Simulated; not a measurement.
# BSiH5 (singlet): wB97M-V, B2PLYP, RKS PBE0 over a scan of the distance B1–H4 along a hydrogen transfer, cc-pVDZ

Aim: run BSiH5 (singlet) with these functionals over a scan of the distance B1–H4 along a hydrogen transfer, and hold them against the top wave-function level at the same points.

Method: cc-pVDZ, all electrons in the functionals, frozen cores in the correlation of double hybrids and RPA; program: unnamed code, Gaussian basis.

The runs, in order: wB97M-V, B2PLYP, RKS PBE0, at 1.110 Å; 1.194 Å; 1.252 Å; 1.310 Å; 1.369 Å; 1.427 Å; 1.486 Å; 1.544 Å; 1.603 Å.

11 further runs of the same task are left out: 1 for a mislabelled method, 9 that didn't finish, 1 set aside as unsound or not needed.

## 1. The system

The geometry derives from fragments relaxed apart (PBE0/def2-TZVP) and kept rigid, so it is no stationary point. A hydrogen atom is moved between rigid fragments.

7 atoms, charge 0, spin multiplicity 1.

Atoms are counted from 1 here; the program's logs count them from 0.

Bond lengths: B1–H2 1.193 Å, B1–H3 1.193 Å, B1–H4 1.427 Å, H4–Si5 1.616 Å, Si5–H6 1.526 Å, Si5–H7 1.526 Å. Angles: H2–B1–H3 120.0°, H2–B1–H4 120.0°, H3–B1–H4 120.0°, B1–H4–Si5 180.0°, H4–Si5–H6 113.7°, H4–Si5–H7 113.7°, H6–Si5–H7 91.2°.

No dispersion term is added; wB97M-V holds VV10 nonlocal correlation.

The geometry shown and the zero of energy belong to the point 1.427 Å. The yardstick, RCCSDT(Q), and other wave-function levels (R restricted, U unrestricted, valence and pair active spaces) come from earlier runs.

## 2. wB97M-V, 1.110 Å

in.yaml reads:

```yaml
crystal:
  periodic: [false, false, false]
  atoms:
    - {symbol: B, position_ang: [-2.110980, 0.040114, 0.000000]}
    - {symbol: H, position_ang: [-2.707713, 1.073685, 0.000000]}
    - {symbol: H, position_ang: [-2.707714, -0.993457, 0.000000]}
    - {symbol: H, position_ang: [-1.000980, 0.040114, 0.000000]}
    - {symbol: Si, position_ang: [0.932020, 0.040114, 0.000000]}
    - {symbol: H, position_ang: [1.544200, -0.834170, 1.090012]}
    - {symbol: H, position_ang: [1.544200, -0.834170, -1.090012]}
basis:
  gaussian: {orbitals: cc-pVDZ}
magnetization: {spin_polarized: true, initial_magnetization: 0}
hamiltonian: {xc: {name: wB97M-V}}
output: {forces: true, orbitals: {seedname: orbitals}}
```

Launch:

```bash
$ dft run in.yaml --threads 1 --pin off --events-out ev --progress --plain --max-ram 2393MiB
```

Log, shortened:

```text
Functional definition: wB97M-V
  name "wB97M-V"
  cite "Mardirossian & Head-Gordon, J. Chem. Phys. 144, 214110 (2016) doi:10.1063/1.4952647"
  cite "Becke, J. Chem. Phys. 107, 8554 (1997) doi:10.1063/1.475007"
  cite "Vydrov & Van Voorhis, J. Chem. Phys. 133, 244103 (2010) doi:10.1063/1.3521275"
  # Of w^i u^j: cxij and so on, Table III.
[...]
  gx(w, u) = 1 - cx + cx01*u + cx10*w
  gss(w, u) = css00 + css04*u^4 + css10*w + css20*w^2 + css43*w^4*u^3
  gos(w, u) = cos00 + cos10*w + (cos20 + cos21*u)*w^2 + (cos60 + cos61*u)*w^6
[...]
      + integral(e_c_pw_mod_opposite_spin*gos(b97_w_opposite, b97_u_opposite)) + vv10(b, c)
530 factors; integrals over basis functions are off by at most 1.1e-3 eV
[...]
Total energy: -8629.46855724 eV, -317.1271202148 hartree
Atom 0 at    -2.110980     0.040114     0.000000 Å, force    -3.516561    -0.456799     0.000000 eV/Å
Atom 1 at    -2.707713     1.073685     0.000000 Å, force     0.128337     0.167282     0.000000 eV/Å
Atom 2 at    -2.707714    -0.993457     0.000000 Å, force    -0.085776    -0.126258    -0.000000 eV/Å
Atom 3 at    -1.000980     0.040114     0.000000 Å, force     2.415489    -0.107954    -0.000000 eV/Å
Atom 4 at     0.932020     0.040114     0.000000 Å, force     1.879735     1.356992     0.000000 eV/Å
Atom 5 at     1.544200    -0.834170     1.090012 Å, force    -0.410612    -0.416632     0.168117 eV/Å
Atom 6 at     1.544200    -0.834170    -1.090012 Å, force    -0.410612    -0.416632    -0.168117 eV/Å
Dipole moment:    -0.337707    -0.054618    -0.000000 e Å
```

It took 8.5 s on 1 thread of Arm Neoverse V2, shared host.

From the report: ⟨S²⟩ of the determinant 0.000 (pure singlet: 0.00).

## 3. wB97M-V, 1.194 Å

in.yaml reads:

```yaml
crystal:
  periodic: [false, false, false]
  atoms:
    - {symbol: B, position_ang: [-2.112895, 0.040114, 0.000000]}
    - {symbol: H, position_ang: [-2.709628, 1.073685, 0.000000]}
    - {symbol: H, position_ang: [-2.709629, -0.993457, 0.000000]}
    - {symbol: H, position_ang: [-0.919430, 0.040114, 0.000000]}
    - {symbol: Si, position_ang: [0.930105, 0.040114, 0.000000]}
    - {symbol: H, position_ang: [1.542285, -0.834170, 1.090012]}
    - {symbol: H, position_ang: [1.542285, -0.834170, -1.090012]}
basis:
  gaussian: {orbitals: cc-pVDZ}
magnetization: {spin_polarized: true, initial_magnetization: 0}
hamiltonian: {xc: {name: wB97M-V}}
output: {orbitals: {seedname: orbitals}}
```

Launched as before.

Log, shortened:

```text
Functional definition: wB97M-V
  name "wB97M-V"
  cite "Mardirossian & Head-Gordon, J. Chem. Phys. 144, 214110 (2016) doi:10.1063/1.4952647"
  cite "Becke, J. Chem. Phys. 107, 8554 (1997) doi:10.1063/1.475007"
  cite "Vydrov & Van Voorhis, J. Chem. Phys. 133, 244103 (2010) doi:10.1063/1.3521275"
  # Of w^i u^j: cxij and so on, Table III.
[...]
  gx(w, u) = 1 - cx + cx01*u + cx10*w
[...]
530 factors; integrals over basis functions are off by at most 1.3e-3 eV
209 factors; integrals over basis functions are off by at most 1.4e-5 eV
[...]
mean field -8629.55861300 eV, -317.1304297030 hartree, gradient 6.2e-5 eV, S^2 0.000000; 1 other end points of the search recorded, 0 dependent functions left out
reference -8629.55865386 eV, -317.1304312045 hartree; 12, 12 occupied and 45, 45 virtual orbitals, 530 factors
Total energy: -8629.55865386 eV, -317.1304312045 hartree
```

It took 8.5 s on 1 thread of Arm Neoverse V2, shared host.

From the report: ⟨S²⟩ of the determinant 0.000 (pure singlet: 0.00).

## 4. wB97M-V, 1.252 Å

in.yaml reads:

```yaml
crystal:
  periodic: [false, false, false]
  atoms:
    - {symbol: B, position_ang: [-2.114238, 0.040114, 0.000000]}
    - {symbol: H, position_ang: [-2.710971, 1.073685, 0.000000]}
    - {symbol: H, position_ang: [-2.710971, -0.993457, 0.000000]}
    - {symbol: H, position_ang: [-0.862238, 0.040114, 0.000000]}
    - {symbol: Si, position_ang: [0.928762, 0.040114, 0.000000]}
    - {symbol: H, position_ang: [1.540942, -0.834170, 1.090012]}
    - {symbol: H, position_ang: [1.540942, -0.834170, -1.090012]}
basis:
  gaussian: {orbitals: cc-pVDZ}
magnetization: {spin_polarized: true, initial_magnetization: 0}
hamiltonian: {xc: {name: wB97M-V}}
output: {forces: true, orbitals: {seedname: orbitals}}
```

The command is unchanged.

Log, shortened:

```text
Functional definition: wB97M-V
  name "wB97M-V"
  cite "Mardirossian & Head-Gordon, J. Chem. Phys. 144, 214110 (2016) doi:10.1063/1.4952647"
  cite "Becke, J. Chem. Phys. 107, 8554 (1997) doi:10.1063/1.475007"
  cite "Vydrov & Van Voorhis, J. Chem. Phys. 133, 244103 (2010) doi:10.1063/1.3521275"
  # Of w^i u^j: cxij and so on, Table III.
[...]
  gx(w, u) = 1 - cx + cx01*u + cx10*w
[...]
Atom 3 at    -0.862238     0.040114     0.000000 Å, force    -1.310827    -0.095182     0.000000 eV/Å
Atom 4 at     0.928762     0.040114     0.000000 Å, force     2.308734     1.444615     0.000000 eV/Å
Atom 5 at     1.540942    -0.834170     1.090012 Å, force    -0.519962    -0.418040     0.184576 eV/Å
Atom 6 at     1.540942    -0.834170    -1.090012 Å, force    -0.519962    -0.418040    -0.184576 eV/Å
Dipole moment:    -0.455295    -0.054944     0.000000 e Å
```

Wall time 10 s (1 thread of Arm Neoverse V2, shared host).

From the report: ⟨S²⟩ of the determinant 0.000 (pure singlet: 0.00).

## 5. wB97M-V, 1.310 Å

in.yaml reads:

```yaml
crystal:
  periodic: [false, false, false]
  atoms:
    - {symbol: B, position_ang: [-2.115568, 0.040114, 0.000000]}
    - {symbol: H, position_ang: [-2.712302, 1.073685, 0.000000]}
    - {symbol: H, position_ang: [-2.712302, -0.993457, 0.000000]}
    - {symbol: H, position_ang: [-0.805568, 0.040114, 0.000000]}
    - {symbol: Si, position_ang: [0.927432, 0.040114, 0.000000]}
    - {symbol: H, position_ang: [1.539612, -0.834170, 1.090012]}
    - {symbol: H, position_ang: [1.539612, -0.834170, -1.090012]}
basis:
  gaussian: {orbitals: cc-pVDZ}
magnetization: {spin_polarized: true, initial_magnetization: 0}
hamiltonian: {xc: {name: wB97M-V}}
output: {forces: true, orbitals: {seedname: orbitals}}
```

Same command.

Log, shortened:

```text
Functional definition: wB97M-V
  name "wB97M-V"
  cite "Mardirossian & Head-Gordon, J. Chem. Phys. 144, 214110 (2016) doi:10.1063/1.4952647"
  cite "Becke, J. Chem. Phys. 107, 8554 (1997) doi:10.1063/1.475007"
  cite "Vydrov & Van Voorhis, J. Chem. Phys. 133, 244103 (2010) doi:10.1063/1.3521275"
  # Of w^i u^j: cxij and so on, Table III.
[...]
  gx(w, u) = 1 - cx + cx01*u + cx10*w
[...]
Atom 3 at    -0.805568     0.040114     0.000000 Å, force    -2.229416    -0.064916    -0.000000 eV/Å
Atom 4 at     0.927432     0.040114     0.000000 Å, force     2.525240     1.433475    -0.000000 eV/Å
Atom 5 at     1.539612    -0.834170     1.090012 Å, force    -0.558403    -0.404872     0.189640 eV/Å
Atom 6 at     1.539612    -0.834170    -1.090012 Å, force    -0.558403    -0.404872    -0.189640 eV/Å
Dipole moment:    -0.501529    -0.051793    -0.000000 e Å
```

It took 10 s on 1 thread of Arm Neoverse V2, shared host.

From the report: ⟨S²⟩ of the determinant 0.000 (pure singlet: 0.00).

## 6. wB97M-V, 1.369 Å

in.yaml reads:

```yaml
crystal:
  periodic: [false, false, false]
  atoms:
    - {symbol: B, position_ang: [-2.116922, 0.040114, 0.000000]}
    - {symbol: H, position_ang: [-2.713655, 1.073685, 0.000000]}
    - {symbol: H, position_ang: [-2.713656, -0.993457, 0.000000]}
    - {symbol: H, position_ang: [-0.747922, 0.040114, 0.000000]}
    - {symbol: Si, position_ang: [0.926078, 0.040114, 0.000000]}
    - {symbol: H, position_ang: [1.538258, -0.834170, 1.090012]}
    - {symbol: H, position_ang: [1.538258, -0.834170, -1.090012]}
basis:
  gaussian: {orbitals: cc-pVDZ}
magnetization: {spin_polarized: true, initial_magnetization: 0}
hamiltonian: {xc: {name: wB97M-V}}
output: {orbitals: {seedname: orbitals}}
```

The command is unchanged.

Log, shortened:

```text
Functional definition: wB97M-V
  name "wB97M-V"
  cite "Mardirossian & Head-Gordon, J. Chem. Phys. 144, 214110 (2016) doi:10.1063/1.4952647"
  cite "Becke, J. Chem. Phys. 107, 8554 (1997) doi:10.1063/1.475007"
  cite "Vydrov & Van Voorhis, J. Chem. Phys. 133, 244103 (2010) doi:10.1063/1.3521275"
  # Of w^i u^j: cxij and so on, Table III.
[...]
  gx(w, u) = 1 - cx + cx01*u + cx10*w
[...]
529 factors; integrals over basis functions are off by at most 1.2e-3 eV
209 factors; integrals over basis functions are off by at most 1.4e-5 eV
[...]
mean field -8629.25838035 eV, -317.1193963564 hartree, gradient 9.4e-6 eV, S^2 0.000000; 1 other end points of the search recorded, 0 dependent functions left out
reference -8629.25842115 eV, -317.1193978559 hartree; 12, 12 occupied and 45, 45 virtual orbitals, 529 factors
Total energy: -8629.25842115 eV, -317.1193978559 hartree
```

Run time: 10 s. Hardware: 1 thread of Arm Neoverse V2, shared host.

From the report: ⟨S²⟩ of the determinant 0.000 (pure singlet: 0.00).

## 7. wB97M-V, 1.427 Å

in.yaml reads:

```yaml
crystal:
  periodic: [false, false, false]
  atoms:
    - {symbol: B, position_ang: [-2.118253, 0.040114, 0.000000]}
    - {symbol: H, position_ang: [-2.714986, 1.073685, 0.000000]}
    - {symbol: H, position_ang: [-2.714986, -0.993457, 0.000000]}
    - {symbol: H, position_ang: [-0.691253, 0.040114, 0.000000]}
    - {symbol: Si, position_ang: [0.924747, 0.040114, 0.000000]}
    - {symbol: H, position_ang: [1.536928, -0.834170, 1.090012]}
    - {symbol: H, position_ang: [1.536928, -0.834170, -1.090012]}
basis:
  gaussian: {orbitals: cc-pVDZ}
magnetization: {spin_polarized: true, initial_magnetization: 0}
hamiltonian: {xc: {name: wB97M-V}}
output: {orbitals: {seedname: orbitals}}
```

Same command.

Log, shortened:

```text
Functional definition: wB97M-V
  name "wB97M-V"
  cite "Mardirossian & Head-Gordon, J. Chem. Phys. 144, 214110 (2016) doi:10.1063/1.4952647"
  cite "Becke, J. Chem. Phys. 107, 8554 (1997) doi:10.1063/1.475007"
  cite "Vydrov & Van Voorhis, J. Chem. Phys. 133, 244103 (2010) doi:10.1063/1.3521275"
  # Of w^i u^j: cxij and so on, Table III.
[...]
  gx(w, u) = 1 - cx + cx01*u + cx10*w
[...]
529 factors; integrals over basis functions are off by at most 1.2e-3 eV
209 factors; integrals over basis functions are off by at most 1.4e-5 eV
[...]
mean field -8629.06901786 eV, -317.1124374134 hartree, gradient 2.0e-5 eV, S^2 0.000000; 1 other end points of the search recorded, 0 dependent functions left out
reference -8629.06905866 eV, -317.1124389126 hartree; 12, 12 occupied and 45, 45 virtual orbitals, 529 factors
Total energy: -8629.06905866 eV, -317.1124389126 hartree
```

Run time: 9 s. Hardware: 1 thread of Arm Neoverse V2, shared host.

From the report: ⟨S²⟩ of the determinant 0.000 (pure singlet: 0.00).

## 8. wB97M-V, 1.486 Å

in.yaml reads:

```yaml
crystal:
  periodic: [false, false, false]
  atoms:
    - {symbol: B, position_ang: [-2.119606, 0.040114, 0.000000]}
    - {symbol: H, position_ang: [-2.716339, 1.073685, 0.000000]}
    - {symbol: H, position_ang: [-2.716340, -0.993457, 0.000000]}
    - {symbol: H, position_ang: [-0.633606, 0.040114, 0.000000]}
    - {symbol: Si, position_ang: [0.923394, 0.040114, 0.000000]}
    - {symbol: H, position_ang: [1.535574, -0.834170, 1.090012]}
    - {symbol: H, position_ang: [1.535574, -0.834170, -1.090012]}
basis:
  gaussian: {orbitals: cc-pVDZ}
magnetization: {spin_polarized: true, initial_magnetization: 0}
hamiltonian: {xc: {name: wB97M-V}}
output: {forces: true, orbitals: {seedname: orbitals}}
```

The command is unchanged.

Log, shortened:

```text
Functional definition: wB97M-V
  name "wB97M-V"
  cite "Mardirossian & Head-Gordon, J. Chem. Phys. 144, 214110 (2016) doi:10.1063/1.4952647"
  cite "Becke, J. Chem. Phys. 107, 8554 (1997) doi:10.1063/1.475007"
  cite "Vydrov & Van Voorhis, J. Chem. Phys. 133, 244103 (2010) doi:10.1063/1.3521275"
  # Of w^i u^j: cxij and so on, Table III.
[...]
  gx(w, u) = 1 - cx + cx01*u + cx10*w
[...]
Atom 3 at    -0.633606     0.040114     0.000000 Å, force    -4.139271     0.156940     0.000000 eV/Å
Atom 4 at     0.923394     0.040114     0.000000 Å, force     3.584218     1.174654     0.000000 eV/Å
Atom 5 at     1.535574    -0.834170     1.090012 Å, force    -0.631358    -0.310159     0.197431 eV/Å
Atom 6 at     1.535574    -0.834170    -1.090012 Å, force    -0.631358    -0.310159    -0.197431 eV/Å
Dipole moment:    -0.614917    -0.026266     0.000000 e Å
```

Wall time 10 s (1 thread of Arm Neoverse V2, shared host).

From the report: ⟨S²⟩ of the determinant 0.000 (pure singlet: 0.00).

From 1.427 Å: +0.227 eV.

## 9. wB97M-V, 1.544 Å

in.yaml reads:

```yaml
crystal:
  periodic: [false, false, false]
  atoms:
    - {symbol: B, position_ang: [-2.120937, 0.040114, 0.000000]}
    - {symbol: H, position_ang: [-2.717670, 1.073685, 0.000000]}
    - {symbol: H, position_ang: [-2.717670, -0.993457, 0.000000]}
    - {symbol: H, position_ang: [-0.576937, 0.040114, 0.000000]}
    - {symbol: Si, position_ang: [0.922063, 0.040114, 0.000000]}
    - {symbol: H, position_ang: [1.534244, -0.834170, 1.090012]}
    - {symbol: H, position_ang: [1.534244, -0.834170, -1.090012]}
basis:
  gaussian: {orbitals: cc-pVDZ}
magnetization: {spin_polarized: true, initial_magnetization: 0}
hamiltonian: {xc: {name: wB97M-V}}
output: {forces: true, orbitals: {seedname: orbitals}}
```

Launched as before.

Log, shortened:

```text
Functional definition: wB97M-V
  name "wB97M-V"
  cite "Mardirossian & Head-Gordon, J. Chem. Phys. 144, 214110 (2016) doi:10.1063/1.4952647"
  cite "Becke, J. Chem. Phys. 107, 8554 (1997) doi:10.1063/1.475007"
  cite "Vydrov & Van Voorhis, J. Chem. Phys. 133, 244103 (2010) doi:10.1063/1.3521275"
  # Of w^i u^j: cxij and so on, Table III.
[...]
  gx(w, u) = 1 - cx + cx01*u + cx10*w
[...]
Atom 3 at    -0.576937     0.040114     0.000000 Å, force    -4.763659     0.277785    -0.000000 eV/Å
Atom 4 at     0.922063     0.040114     0.000000 Å, force     4.184483     1.009578    -0.000000 eV/Å
Atom 5 at     1.534244    -0.834170     1.090012 Å, force    -0.638282    -0.262170     0.198060 eV/Å
Atom 6 at     1.534244    -0.834170    -1.090012 Å, force    -0.638282    -0.262170    -0.198060 eV/Å
Dipole moment:    -0.638479    -0.012291     0.000000 e Å
```

Run time: 11 s. Hardware: 1 thread of Arm Neoverse V2, shared host.

From the report: ⟨S²⟩ of the determinant 0.000 (pure singlet: 0.00).

From 1.427 Å: +0.485 eV.

(Continued in part 2 of 3.)
